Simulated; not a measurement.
Input:

PbSe:
```yaml
crystal:
  lattice:
    - [0.00000, 3.02070, 3.02070]
    - [3.02070, 0.00000, 3.02070]
    - [3.02070, 3.02070, 0.00000]
  atoms:
    - { symbol: Se, position: [0.00000, 0.00000, 0.00000] }
    - { symbol: Pb, position: [0.50000, 0.50000, 0.50000] }
```

This is the LDA-relaxed structure.

### Question
All from LDA in a plane-wave PAW code, unless another level is named. Predict the bulk modulus (Birch–Murnaghan fit).

### Answer
580 kbar.

### Question
And the elastic constants (relaxed ions, GPa)?

### Answer
C11 = 151, C12 = 12.1, C44 = 17.8.

Space group Fm-3m (rock salt). The cell was relaxed with LDA under the symmetry of its start; of distortions, only those at the zone centre were tested. The measured gap is 0.27 eV (compiled measured gap; kind and temperature not stated; temperature not stated; as given in Manish Kothakonda, Aaron D. Kaplan, Eric B. Isaacs et al., ACS Materials Au (2022), arXiv:2208.02841), which this level misses. As this level gives no gap, shear constants depend on the k-mesh and smearing (Fermi–Dirac, 0.1 eV here). Spin–orbit coupling is left out wherever it is not named.

Potentials: the later of the program's two PAW sets.
